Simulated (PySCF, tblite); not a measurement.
# CH4O: changes of charge, part 3 of 3

tblite 0.8.0 and PySCF 2.14.0. Atoms count from 0.

## 25. Changes of charge: LDA/aug-cc-pVTZ

This step combines the energies above: geometries from PBE0-D3(BJ)/def2-SVP, zero-point and thermal terms from PBE0-D3(BJ)/def2-SVP.

What the job is given:

```
{"job": {"kind": "rx", "dirs": [1], "geom": {"xc": "PBE0", "basis": "def2-SVP", "d3": "d3bj", "grid": 1}, "hess": 1, "level": {"xc": "LDA", "basis": "aug-cc-pVTZ", "grid": 1, "solvents": ["tetrahydrofuran"]}}, "charge": 0, "multiplicity": 1}
C     -0.341602    -0.008036     0.007169
O      0.928954    -0.404717    -0.417888
H     -0.497537    -0.128995     1.097672
H     -1.079888    -0.647119    -0.500059
H     -0.583004     1.041702    -0.253569
H      1.579417     0.149442     0.022940
```

Output (the driver's rows laid out field by field):

```text
ionisation and electron attachment, LDA/aug-cc-pVTZ // PBE0-D3(BJ)/def2-SVP

row 1
  change                  oxidation
  charge                  1
  multiplicity            2
  vertical_ev             10.844
  vertical_s2             0.752
  formula                 CH4O
  smiles                  C[OH+]
  kept                    yes
  pieces                  1
  point_group             C1
  faults                  imaginary_mode
  adiabatic_electronic_ev 10.5717
  adiabatic_ev            10.4488
  free_energy_ev          10.4245
  s2                      0.752
  bonds_moved             0 1 1.397 1.344; 0 2 1.108 1.14; 1 5 0.962 0.988; 0 4 1.108 1.13
  spin_on                 1 O 0.599; 0 C 0.166; 2 H 0.143; 4 H 0.111
  charge_moved            1 O 0.428; 2 H 0.175; 4 H 0.159; 3 H 0.093
  vertical_back_ev        10.3155
  relaxation_parent_ev    0.2563
  relaxation_ion_ev       0.2722
  reorganisation_ev       0.5285
  solution                solvent tetrahydrofuran, absolute_potential_v 7.7037, solvation_parent_kj -15.1, solvation_ion_kj -277.61
```

Run time: 16 s. Hardware: 1 thread of Arm Neoverse V2, shared host.

Energy taken up on oxidation, or given off on reduction (eV; adiabatic with zero-point energy):

```
                    change  product  vertical  adiabatic  free energy  reorganisation  ⟨S²⟩
oxidation (multiplicity 2)   C[OH+]     10.84      10.45        10.42            0.53  0.75
```

On oxidation to multiplicity 2 charge changes most on O1 (+0.43 e), H2 (+0.17 e), H4 (+0.16 e); the spin sits on O1 (0.60), C0 (0.17), H2 (0.14); the bond C0–O1 goes from 1.397 to 1.344 Å; the absolute potential is 7.70 V in tetrahydrofuran.

The driver flags rows whose values are rough: an imaginary mode (oxidation).

## 26. Single point (CH₄O): wB97M-D3(BJ)/6-311+G**

Geometry: PBE0-D3(BJ)/def2-SVP.

What the job is given:

```
{"job": {"kind": "sp", "xc": "wB97M", "basis": "6-311+G**", "d3": "d3bj", "grid": 3}, "charge": 0, "multiplicity": 1}
C     -0.341602    -0.008036     0.007169
O      0.928954    -0.404717    -0.417888
H     -0.497537    -0.128995     1.097672
H     -1.079888    -0.647119    -0.500059
H     -0.583004     1.041702    -0.253569
H      1.579417     0.149442     0.022940
```

The program printed:

```text
coarse grid: 20248 points
cycle   1  E = -115.7229189582  dE =  8.212e-02  |g| = 5.545e-01  |ddm| = 1.567e+00
cycle   2  E = -115.7207053072  dE =  2.214e-03  |g| = 6.044e-01  |ddm| = 6.251e-01
cycle   3  E = -115.7799091778  dE = -5.920e-02  |g| = 2.967e-02  |ddm| = 2.869e-01
cycle   4  E = -115.7800763541  dE = -1.672e-04  |g| = 6.627e-03  |ddm| = 2.553e-02
cycle   5  E = -115.7800887842  dE = -1.243e-05  |g| = 1.810e-03  |ddm| = 1.124e-02
cycle   6  E = -115.7800895897  dE = -8.055e-07  |g| = 5.330e-04  |ddm| = 2.658e-03
final grid: 67432 points
cycle   7  E = -115.7800692966  dE = -6.199e-08  |g| = 4.042e-04  |ddm| = 1.131e-03
cycle   8  E = -115.7800693149  dE = -1.826e-08  |g| = 2.983e-04  |ddm| = 4.946e-04
cycle   9  E = -115.7800693342  dE = -1.939e-08  |g| = 1.720e-05  |ddm| = 1.710e-04
cycle  10  E = -115.7800693343  dE = -9.484e-11  |g| = 1.328e-05  |ddm| = 5.376e-05
converged SCF energy = -115.7800693343
```

Wall time 1.8 s (1 thread of Arm Neoverse V2, shared host).

## 27. Single point (CH₄O+ (doublet)): wB97M-D3(BJ)/6-311+G**

Geometry: PBE0-D3(BJ)/def2-SVP, that of another charge or spin state.

What the job is given:

```
{"job": {"kind": "sp", "xc": "wB97M", "basis": "6-311+G**", "d3": "d3bj", "grid": 3}, "charge": 1, "multiplicity": 2}
C     -0.341602    -0.008036     0.007169
O      0.928954    -0.404717    -0.417888
H     -0.497537    -0.128995     1.097672
H     -1.079888    -0.647119    -0.500059
H     -0.583004     1.041702    -0.253569
H      1.579417     0.149442     0.022940
```

The program printed:

```text
final grid: 67432 points
cycle   1  E = -115.3057795522  dE = -4.169e-03  |g| = 4.587e-01  |ddm| = 4.058e-01
cycle   2  E = -115.2863564497  dE =  1.942e-02  |g| = 5.048e-01  |ddm| = 4.011e-01
cycle   3  E = -115.3741229642  dE = -8.777e-02  |g| = 2.653e-02  |ddm| = 2.287e-01
cycle   4  E = -115.3746195351  dE = -4.966e-04  |g| = 1.383e-02  |ddm| = 2.112e-02
cycle   5  E = -115.3748069311  dE = -1.874e-04  |g| = 6.050e-03  |ddm| = 1.312e-02
cycle   6  E = -115.3748869159  dE = -7.998e-05  |g| = 1.646e-03  |ddm| = 1.180e-02
cycle   7  E = -115.3748944324  dE = -7.516e-06  |g| = 4.013e-04  |ddm| = 4.052e-03
cycle   8  E = -115.3748947453  dE = -3.129e-07  |g| = 1.098e-04  |ddm| = 8.047e-04
cycle   9  E = -115.3748947681  dE = -2.278e-08  |g| = 2.046e-05  |ddm| = 2.521e-04
cycle  10  E = -115.3748947688  dE = -7.107e-10  |g| = 5.424e-06  |ddm| = 3.862e-05
converged SCF energy = -115.3748947688
```

Run time: 4.6 s. Hardware: 1 thread of Arm Neoverse V2, shared host.

## 28. Single point (CH4O): wB97M-D3(BJ)/6-311+G**

Geometry: PBE0-D3(BJ)/def2-SVP, that of another charge or spin state.

What the job is given:

```
{"job": {"kind": "sp", "xc": "wB97M", "basis": "6-311+G**", "d3": "d3bj", "grid": 3}, "charge": 0, "multiplicity": 1}
C     -0.366708    -0.028398    -0.059103
O      0.868584    -0.393266    -0.441214
H     -0.474663    -0.171297     1.066758
H     -1.132837    -0.571314    -0.624777
H     -0.481856     1.095270    -0.043258
H      1.597275     0.101836     0.004955
```

The program printed:

```text
coarse grid: 20248 points
cycle   1  E = -115.7120190084  dE =  1.316e-01  |g| = 5.527e-01  |ddm| = 1.581e+00
cycle   2  E = -115.7118535916  dE =  1.654e-04  |g| = 5.918e-01  |ddm| = 6.289e-01
cycle   3  E = -115.7679234491  dE = -5.607e-02  |g| = 2.922e-02  |ddm| = 2.868e-01
cycle   4  E = -115.7680923914  dE = -1.689e-04  |g| = 7.333e-03  |ddm| = 2.742e-02
cycle   5  E = -115.7681067156  dE = -1.432e-05  |g| = 2.554e-03  |ddm| = 1.177e-02
cycle   6  E = -115.7681083672  dE = -1.652e-06  |g| = 5.592e-04  |ddm| = 3.310e-03
final grid: 67432 points
cycle   7  E = -115.7680949837  dE = -9.879e-08  |g| = 4.010e-04  |ddm| = 1.446e-03
cycle   8  E = -115.7680950049  dE = -2.114e-08  |g| = 3.149e-04  |ddm| = 6.302e-04
cycle   9  E = -115.7680950260  dE = -2.115e-08  |g| = 3.280e-05  |ddm| = 1.862e-04
cycle  10  E = -115.7680950265  dE = -4.470e-10  |g| = 2.397e-05  |ddm| = 9.531e-05
converged SCF energy = -115.7680950265
```

It took 1.8 s on 1 thread of Arm Neoverse V2, shared host.

## 29. Single point (CH4O+ (doublet), C[OH+]): wB97M-D3(BJ)/6-311+G**

Geometry: PBE0-D3(BJ)/def2-SVP.

What the job is given:

```
{"job": {"kind": "sp", "xc": "wB97M", "basis": "6-311+G**", "d3": "d3bj", "grid": 3}, "charge": 1, "multiplicity": 2}
C     -0.366708    -0.028398    -0.059103
O      0.868584    -0.393266    -0.441214
H     -0.474663    -0.171297     1.066758
H     -1.132837    -0.571314    -0.624777
H     -0.481856     1.095270    -0.043258
H      1.597275     0.101836     0.004955
```

The program printed:

```text
final grid: 67432 points
cycle   1  E = -115.3330055559  dE = -1.189e-02  |g| = 3.827e-01  |ddm| = 3.693e-01
cycle   2  E = -115.3203495611  dE =  1.266e-02  |g| = 4.222e-01  |ddm| = 3.394e-01
cycle   3  E = -115.3803741900  dE = -6.002e-02  |g| = 2.577e-02  |ddm| = 1.926e-01
cycle   4  E = -115.3807585602  dE = -3.844e-04  |g| = 1.023e-02  |ddm| = 1.783e-02
cycle   5  E = -115.3808625725  dE = -1.040e-04  |g| = 4.661e-03  |ddm| = 1.055e-02
cycle   6  E = -115.3808996940  dE = -3.712e-05  |g| = 1.523e-03  |ddm| = 7.650e-03
cycle   7  E = -115.3809051214  dE = -5.427e-06  |g| = 3.612e-04  |ddm| = 3.458e-03
cycle   8  E = -115.3809053861  dE = -2.647e-07  |g| = 9.832e-05  |ddm| = 7.575e-04
cycle   9  E = -115.3809054033  dE = -1.720e-08  |g| = 1.892e-05  |ddm| = 2.177e-04
cycle  10  E = -115.3809054040  dE = -6.457e-10  |g| = 5.180e-06  |ddm| = 3.802e-05
converged SCF energy = -115.3809054040
```

Wall time 4.6 s (1 thread of Arm Neoverse V2, shared host).

## 30. Single point (CH4O): wB97M-D3(BJ)/6-311+G** in acetonitrile

Geometry: PBE0-D3(BJ)/def2-SVP.

What the job is given:

```
{"job": {"kind": "sp", "xc": "wB97M", "basis": "6-311+G**", "d3": "d3bj", "grid": 3, "solvent": "acetonitrile"}, "charge": 0, "multiplicity": 1}
C     -0.341602    -0.008036     0.007169
O      0.928954    -0.404717    -0.417888
H     -0.497537    -0.128995     1.097672
H     -1.079888    -0.647119    -0.500059
H     -0.583004     1.041702    -0.253569
H      1.579417     0.149442     0.022940
```

The program printed:

```text
final grid: 67432 points
cycle   1  E = -115.7879862552  dE = -7.982e-04  |g| = 1.914e-02  |ddm| = 8.376e-02
cycle   2  E = -115.7880502906  dE = -6.404e-05  |g| = 1.763e-02  |ddm| = 2.749e-02
cycle   3  E = -115.7881021714  dE = -5.188e-05  |g| = 2.764e-03  |ddm| = 9.874e-03
cycle   4  E = -115.7881069946  dE = -4.823e-06  |g| = 7.643e-04  |ddm| = 6.814e-03
cycle   5  E = -115.7881073638  dE = -3.691e-07  |g| = 2.372e-04  |ddm| = 2.002e-03
cycle   6  E = -115.7881073841  dE = -2.035e-08  |g| = 5.564e-05  |ddm| = 2.872e-04
cycle   7  E = -115.7881073864  dE = -2.271e-09  |g| = 6.824e-06  |ddm| = 1.729e-04
converged SCF energy = -115.7881073864
```

It took 1.9 s on 1 thread of Arm Neoverse V2, shared host.

## 31. Single point (CH4O+ (doublet), C[OH+]): wB97M-D3(BJ)/6-311+G** in acetonitrile

Geometry: PBE0-D3(BJ)/def2-SVP.

What the job is given:

```
{"job": {"kind": "sp", "xc": "wB97M", "basis": "6-311+G**", "d3": "d3bj", "grid": 3, "solvent": "acetonitrile"}, "charge": 1, "multiplicity": 2}
C     -0.366708    -0.028398    -0.059103
O      0.868584    -0.393266    -0.441214
H     -0.474663    -0.171297     1.066758
H     -1.132837    -0.571314    -0.624777
H     -0.481856     1.095270    -0.043258
H      1.597275     0.101836     0.004955
```

The program printed:

```text
final grid: 67432 points
cycle   1  E = -115.5005995315  dE = -8.654e-04  |g| = 1.199e-02  |ddm| = 5.771e-02
cycle   2  E = -115.5006472462  dE = -4.771e-05  |g| = 1.000e-02  |ddm| = 1.499e-02
cycle   3  E = -115.5006824744  dE = -3.523e-05  |g| = 2.410e-03  |ddm| = 5.426e-03
cycle   4  E = -115.5006861726  dE = -3.698e-06  |g| = 5.215e-04  |ddm| = 2.816e-03
cycle   5  E = -115.5006867202  dE = -5.477e-07  |g| = 2.852e-04  |ddm| = 1.009e-03
cycle   6  E = -115.5006869073  dE = -1.871e-07  |g| = 1.296e-04  |ddm| = 4.819e-04
cycle   7  E = -115.5006869531  dE = -4.581e-08  |g| = 4.026e-05  |ddm| = 2.860e-04
cycle   8  E = -115.5006869581  dE = -5.042e-09  |g| = 1.157e-05  |ddm| = 1.156e-04
converged SCF energy = -115.5006869581
```

Wall time 3.9 s (1 thread of Arm Neoverse V2, shared host).

## 32. Changes of charge: wB97M-D3(BJ)/6-311+G**

This step combines the energies above: geometries from PBE0-D3(BJ)/def2-SVP, zero-point and thermal terms from PBE0-D3(BJ)/def2-SVP.

What the job is given:

```
{"job": {"kind": "rx", "dirs": [1], "geom": {"xc": "PBE0", "basis": "def2-SVP", "d3": "d3bj", "grid": 1}, "hess": 1, "level": {"xc": "wB97M", "basis": "6-311+G**", "d3": "d3bj", "grid": 3, "solvents": ["acetonitrile"]}}, "charge": 0, "multiplicity": 1}
C     -0.341602    -0.008036     0.007169
O      0.928954    -0.404717    -0.417888
H     -0.497537    -0.128995     1.097672
H     -1.079888    -0.647119    -0.500059
H     -0.583004     1.041702    -0.253569
H      1.579417     0.149442     0.022940
```

Output (the driver's rows laid out field by field):

```text
ionisation and electron attachment, wB97M-D3(BJ)/6-311+G** // PBE0-D3(BJ)/def2-SVP

row 1
  change                  oxidation
  charge                  1
  multiplicity            2
  vertical_ev             11.0254
  vertical_s2             0.754
  formula                 CH4O
  smiles                  C[OH+]
  kept                    yes
  pieces                  1
  point_group             C1
  faults                  imaginary_mode
  adiabatic_electronic_ev 10.8618
  adiabatic_ev            10.7389
  free_energy_ev          10.7145
  s2                      0.754
  bonds_moved             0 1 1.397 1.344; 0 2 1.108 1.14; 1 5 0.962 0.988; 0 4 1.108 1.13
  spin_on                 1 O 0.678; 2 H 0.14; 4 H 0.108; 0 C 0.095
  charge_moved            1 O 0.467; 2 H 0.168; 4 H 0.154; 3 H 0.095
  vertical_back_ev        10.536
  relaxation_parent_ev    0.3258
  relaxation_ion_ev       0.1636
  reorganisation_ev       0.4894
  solution                solvent acetonitrile, absolute_potential_v 7.6738, solvation_parent_kj -21.1, solvation_ion_kj -314.49
```

Wall time 19 s (1 thread of Arm Neoverse V2, shared host).

Energy taken up on oxidation, or given off on reduction (eV; adiabatic with zero-point energy):

```
                    change  product  vertical  adiabatic  free energy  reorganisation  ⟨S²⟩
oxidation (multiplicity 2)   C[OH+]     11.03      10.74        10.71            0.49  0.75
```

On oxidation to multiplicity 2 charge changes most on O1 (+0.47 e), H2 (+0.17 e), H4 (+0.15 e); the spin sits on O1 (0.68), H2 (0.14), H4 (0.11); the bond C0–O1 goes from 1.397 to 1.344 Å; the absolute potential is 7.67 V in acetonitrile.

The driver flags rows whose values are rough: an imaginary mode (oxidation).

## 33. Results

This closing draws on all 3 parts.

| quantity | value |
| --- | --- |
| strongest single infrared mode (GFN2-xTB) | 374 cm⁻¹, 152 km/mol |
| zero-point energy (GFN2-xTB) | 31.2 kcal/mol |
| point group | Cs |
| rotational constants (main isotopes) | 127.49, 25.25, 24.36 GHz |
| ionisation energy (wB97X-D3(BJ)/ma-def2-TZVP) | vertical 11.01 eV, adiabatic 10.71 eV |
| ionisation energy (LDA/aug-cc-pVTZ) | vertical 10.84 eV, adiabatic 10.45 eV |
| ionisation energy (wB97M-D3(BJ)/6-311+G**) | vertical 11.03 eV, adiabatic 10.74 eV |

In words: No mode is imaginary among the 12: a minimum at this level. The strongest single mode, at 374 cm⁻¹, moves mainly H5. Unscaled tight-binding wavenumbers are off by several per cent, some by more. Its intensities can rank the bands wrongly. Over 2 steps the energy fell by 0.016 eV; of the close pairs, C0–H4 changed most, 1.095 to 1.108 Å (PBE0/def2-SVP). At wB97X-D3(BJ)/ma-def2-TZVP, relaxation with the zero-point term after oxidation moves the energy taken up from 11.01 eV (vertical) to 10.71 eV (adiabatic, with zero-point energy). The driver flags rows whose values are rough: an imaginary mode (oxidation).

Measured vertical value: 10.96 eV (NIST CCCBDB values in ase.data.cccbdb_ip); the calculated vertical value at wB97X-D3(BJ)/ma-def2-TZVP, 11.01 eV, differs by +0.05 eV.

A measured adiabatic value is 10.84 eV (NIST CCCBDB values in ase.data.cccbdb_ip). The calculated adiabatic value at wB97X-D3(BJ)/ma-def2-TZVP of 10.71 eV is off by -0.13 eV.
